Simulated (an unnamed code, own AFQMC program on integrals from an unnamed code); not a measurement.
# AlCCl (triplet): quantum Monte Carlo beside coupled cluster at angle Al1–C2–Cl3 = 122.1°, cc-pVDZ, part 2 of 2

unnamed code, Gaussian basis, and an in-house AFQMC program on its integrals; all values are calculated; cc-pVDZ, frozen cores. The steps go on from the part before.

## Step 9: CCSDT(Q) on UHF

File in.yaml:

```yaml
crystal:
  periodic: [false, false, false]
  atoms:
    - {symbol: Al, position_ang: [0.220991, 0.000000, 1.770853]}
    - {symbol: C, position_ang: [-0.720537, 0.000000, 0.068789]}
    - {symbol: Cl, position_ang: [0.075917, 0.000000, -1.371013]}
basis:
  gaussian: {orbitals: cc-pVDZ}
magnetization: {spin_polarized: true, initial_magnetization: 2}
correlation: {method: ccsdt_q, electrons: outside_noble_gas}
```

On the command line:

```console
> dft run in.yaml --threads 1 --pin off --events-out ev --progress --plain --max-ram 1382MiB
```

Output, shortened:

```text
Functional definition: HF
  name "HF"
  cite "Fock, Z. Phys. 61, 126 (1930) doi:10.1007/BF01340294"
  parent pbe
[...]
964 factors; integrals over basis functions are off by at most 1.2e-7 eV
[...]
mean field -20114.42729903 eV, -739.1915691907 hartree, gradient 2.7e-6 eV, S^2 2.205147; 14 other end points of the search recorded, 0 dependent functions left out
determinant -20114.42729903 eV, -739.1915691907 hartree, with singles and doubles -20122.58056779 eV, -739.4911962911 hartree
determinant -20112.03211556 eV, -739.1035478217 hartree, with singles and doubles -20120.25203612 eV, -739.4056243307 hartree
determinant -20111.75159642 eV, -739.0932389337 hartree, with singles and doubles -20119.37155633 eV, -739.3732672954 hartree
determinant -20111.73450276 eV, -739.0926107533 hartree, with singles and doubles -20119.80738021 eV, -739.3892835275 hartree
determinant -20111.58335496 eV, -739.0870561738 hartree, with singles and doubles -20120.30590070 eV, -739.4076038176 hartree
determinant -20111.55421598 eV, -739.0859853360 hartree, with singles and doubles -20119.77055319 eV, -739.3879301595 hartree
determinant -20111.20957685 eV, -739.0733200818 hartree, with singles and doubles -20119.46898456 eV, -739.3768477167 hartree
determinant -20111.13845402 eV, -739.0707063658 hartree, with singles and doubles -20119.47973111 eV, -739.3772426452 hartree
11 core orbitals not correlated: weight in the atoms' cores, before any rotation towards them, 1.000 or more for the frozen orbitals, at most 0.000 for the correlated occupied ones
reference -20114.42729903 eV, -739.1915691907 hartree; 8, 6 occupied and 31, 33 virtual orbitals, 964 factors
second order -7.02882124 eV of doubles, -0.00000000 eV of singles
cycle   1  -7.63938012 eV  change   -6.1e-1 eV  update   1.1e-1
[...]
cycle  27  -8.46469715 eV  change   -1.5e-7 eV  update   9.8e-7
perturbative correction -0.02329638 eV, -0.0008561264 hartree
Total energy: -20122.91529256 eV, -739.5034971997 hartree
```

Run time: 24 s. Hardware: 1 thread of AMD EPYC 9R45 (Zen 5), shared host; peak memory 0.56 GiB.

From the report: ⟨S²⟩ of the determinant 2.205 (pure triplet: 2.00); correlation -8.4880 eV; T1 0.048; largest double amplitude 0.10.

## Step 10: Phaseless AFQMC, CISD trial on UHF

It reads the integrals that the CCSD(T) run on this determinant wrote.

On the command line:

```console
> afqmc ham --method phaseless --trial cisd --walkers 60 --populations 1 --least-time 40 --time-step 0.005 --steps-per-block 50 --equilibration-blocks 28 --max-blocks 300 --target-error 0.00045 --factor-cut 1e-05 --start spin_pure --seed 8938 --release-times 0.24,0.51,0.99,1.62,2.4 --release-step 0.03 --release-every 4 --taylor-order 6
```

Output:

```text
orbitals 39  electrons 8 6  factors 294 of 511
reference energy -739.19156567 Eh
CCSD correlation -0.29982319 Eh in 18 cycles, weight of the determinant in the CISD state 0.7983
energy of the start -739.474089 Eh
 block  time / (1/Eh)  mean weight  energy / Eh
     1     0.250  0.9989  -739.477982
     2     0.500  1.0001  -739.483448
     3     0.750  1.0032  -739.488306
     4     1.000  0.9979  -739.492879
     5     1.250  0.9990  -739.496359
     6     1.500  1.0000  -739.496358
     7     1.750  1.0004  -739.499146
     8     2.000  0.9975  -739.501462
     9     2.250  1.0025  -739.500773
    10     2.500  0.9988  -739.498832
    17     4.250  1.0005  -739.493478
    25     6.250  0.9993  -739.494030
    33     8.250  0.9983  -739.498457
    41    10.250  0.9981  -739.502525
    49    12.250  0.9991  -739.486680
    57    14.250  0.9996  -739.495436
    65    16.250  0.9997  -739.500372
    73    18.250  0.9998  -739.506306
    81    20.250  1.0012  -739.494546
    89    22.250  1.0003  -739.503248
    97    24.250  0.9994  -739.499972
   105    26.250  0.9997  -739.500505
   113    28.250  1.0010  -739.503895
   121    30.250  1.0019  -739.500125
   129    32.250  1.0002  -739.495696
   137    34.250  0.9991  -739.501394
   145    36.250  0.9988  -739.495518
   153    38.250  0.9986  -739.499779
   161    40.250  1.0014  -739.505627
   169    42.250  0.9987  -739.507399
   177    44.250  0.9988  -739.506485
   185    46.250  1.0006  -739.498903
   193    48.250  1.0008  -739.502836
   201    50.250  1.0004  -739.506176
   209    52.250  1.0015  -739.512050
   217    54.250  0.9985  -739.506024
   225    56.250  1.0012  -739.507414
   233    58.250  0.9991  -739.496068
   241    60.250  1.0006  -739.503535
   249    62.250  0.9976  -739.515750
   257    64.250  0.9999  -739.502660
   265    66.250  1.0014  -739.495572
   273    68.250  0.9991  -739.508530
   281    70.250  1.0017  -739.503572
   289    72.250  1.0027  -739.497248
   297    74.250  1.0008  -739.501482
   305    76.250  1.0008  -739.497406
   313    78.250  0.9988  -739.510537
   321    80.250  0.9961  -739.497951
blocks merged  error / Eh  count
     1  0.000389  300
     2  0.000474  150
     4  0.000586  75
     8  0.000722  37
    16  0.000676  18
    32  0.000640  9
released: time / (1/Eh)  energy / Eh  error  mean overlap
  0.24  -739.503137  0.000857  1.0085
  0.51  -739.502248  0.000741  1.0173
  0.99  -739.503780  0.000791  1.0176
  1.62  -739.503477  0.001041  1.0046
  2.40  -739.502926  0.001104  0.9724
energy -739.503237 +/- 0.000722 Eh
```

Energy -20122.9082 ± 0.0196 eV. Caveats: constraint bias not in the error; error above the target.

## Step 11: Phaseless AFQMC, single-determinant trial on UHF

It reads the integrals that the CCSD(T) run on this determinant wrote.

On the command line:

```console
> afqmc ham --method phaseless --trial hf --walkers 120 --populations 1 --least-time 40 --time-step 0.005 --steps-per-block 20 --equilibration-blocks 112 --max-blocks 600 --target-error 0.00135 --factor-cut 1e-05 --start spin_pure --seed 7003 --taylor-order 6
```

Output:

```text
orbitals 39  electrons 8 6  factors 294 of 511
reference energy -739.19156567 Eh
CCSD correlation -0.29982319 Eh in 18 cycles, weight of the determinant in the CISD state 0.7983
energy of the start -739.194591 Eh
 block  time / (1/Eh)  mean weight  energy / Eh
     1     0.100  1.0002  -739.255613
     2     0.200  1.0018  -739.300656
     3     0.300  1.0030  -739.334522
     4     0.400  1.0020  -739.366227
     5     0.500  1.0028  -739.390110
     6     0.600  1.0047  -739.444463
     7     0.700  1.0017  -739.462502
     8     0.800  1.0003  -739.458488
     9     0.900  1.0016  -739.460254
    10     1.000  0.9992  -739.453004
    18     1.800  1.0016  -739.488083
    35     3.500  0.9984  -739.473950
    52     5.200  0.9995  -739.497327
    69     6.900  1.0013  -739.555212
    86     8.600  1.0002  -739.520720
   103    10.300  0.9998  -739.529833
   120    12.000  0.9996  -739.496491
   137    13.700  0.9989  -739.505090
   154    15.400  0.9993  -739.533224
   171    17.100  1.0000  -739.489308
   188    18.800  1.0001  -739.498117
   205    20.500  0.9989  -739.510549
   222    22.200  1.0000  -739.517148
   239    23.900  0.9993  -739.531495
   256    25.600  0.9996  -739.496605
   273    27.300  0.9988  -739.527243
   290    29.000  1.0008  -739.482002
   307    30.700  1.0007  -739.496611
   324    32.400  1.0011  -739.496891
   341    34.100  1.0026  -739.480356
   358    35.800  0.9980  -739.482702
   375    37.500  1.0023  -739.509591
   392    39.200  1.0003  -739.515343
   409    40.900  0.9968  -739.487947
   426    42.600  1.0004  -739.484129
   443    44.300  0.9989  -739.498260
   460    46.000  1.0005  -739.500141
   477    47.700  0.9993  -739.517000
   494    49.400  0.9996  -739.482651
   511    51.100  1.0020  -739.478544
   528    52.800  1.0000  -739.524426
   545    54.500  1.0015  -739.530578
   562    56.200  0.9988  -739.549023
   579    57.900  0.9993  -739.507825
   596    59.600  0.9997  -739.506965
   613    61.300  0.9985  -739.508652
   630    63.000  1.0009  -739.516905
   647    64.700  1.0014  -739.484502
   664    66.400  0.9979  -739.502971
   681    68.100  1.0021  -739.507330
   698    69.800  0.9978  -739.507020
blocks merged  error / Eh  count
     1  0.000784  600
     2  0.001039  300
     4  0.001365  150
     8  0.001599  75
    16  0.001753  37
    32  0.001890  18
    64  0.001858  9
energy -739.510215 +/- 0.001890 Eh
```

Energy -20123.0981 ± 0.0514 eV. Caveats: constraint bias not in the error.

## Step 12: Free-projection AFQMC, CISD trial on UHF

It reads the integrals that the CCSD(T) run on this determinant wrote.

On the command line:

```console
> afqmc ham --method free --trial cisd --walkers 60 --time-step 0.03 --max-blocks 80 --target-error 0.00045 --factor-cut 1e-05 --seed 5597 --times 0,0.21,0.42,0.81,1.2,1.8,2.4,3 --taylor-order 8
```

Output:

```text
orbitals 39  electrons 8 6  factors 294 of 511
reference energy -739.19156567 Eh
CCSD correlation -0.29982319 Eh in 18 cycles, weight of the determinant in the CISD state 0.7983
repeat  energy at the last time / Eh  error
    10  -739.505113  0.003132
    20  -739.504450  0.002038
    30  -739.503236  0.001534
    40  -739.503603  0.001321
    50  -739.502970  0.001334
    60  -739.502521  0.001228
    70  -739.502486  0.001122
    80  -739.502435  0.001011
time / (1/Eh)  energy / Eh  error  mean overlap
  0.00  -739.491138  0.000395  1.2512
  0.21  -739.495529  0.000371  1.2548
  0.42  -739.498148  0.000391  1.2499
  0.81  -739.500691  0.000486  1.2449
  1.20  -739.501352  0.000500  1.2582
  1.80  -739.503579  0.000668  1.2532
  2.40  -739.502603  0.000900  1.2695
  3.00  -739.502435  0.001011  1.2677
energy -739.502435 +/- 0.001011 Eh
```

Energy -20122.8864 ± 0.0275 eV. Caveats: remainder of the start not in the error; start is not spin pure; error above the target.

## Step 13: All levels side by side

On the UHF determinant, counted from CCSDT(Q) (a yardstick, not exact):

```csv
level,energy (eV),from CCSDT(Q) (kJ/mol),statistical error (kJ/mol)
HF,-20114.4272,+819.0,
MP2,-20121.4560,+140.8,
CCSD,-20122.5858,+31.8,
CCSD(T),-20122.8467,+6.6,
CCSDT(Q),-20122.9153,0.0,
"Phaseless AFQMC, CISD trial, step 0.005, 60 walkers",-20122.9082,+0.7,1.9
"Phaseless AFQMC, single-determinant trial, step 0.005, 120 walkers",-20123.0981,-17.6,5.0
"Free-projection AFQMC, CISD trial, step 0.03, 60 walkers",-20122.8864,+2.8,2.7
```

The functionals' totals stand on their own zeros and serve differences with other points: PBE -20142.821 eV; r2SCAN -20150.747 eV; PBE0 -20144.455 eV; B3LYP -20153.847 eV; wB97M-V -20151.612 eV; B2PLYP -20144.581 eV.

## Step 14: Outcome

This closing draws on all 2 parts.

| quantity | value |
| --- | --- |
| CCSD(T) on UHF from CCSDT(Q) | +6.6 kJ/mol |
| Phaseless AFQMC, CISD trial on UHF from CCSDT(Q) | +0.7 ± 1.9 kJ/mol |
| Phaseless AFQMC, single-determinant trial on UHF from CCSDT(Q) | -17.6 ± 5.0 kJ/mol |
| Free-projection AFQMC, CISD trial on UHF from CCSDT(Q) | +2.8 ± 2.7 kJ/mol |

On UHF the phaseless walk with the CISD trial lies +0.7 kJ/mol from CCSDT(Q), within three error bars. Free projection has no constraint; at the last time it gives +2.8 ± 2.7 kJ/mol, and from a start that isn't spin pure other spins can mix in. Error bars are statistical and leave out the constraint, the time step and what remains of the start.
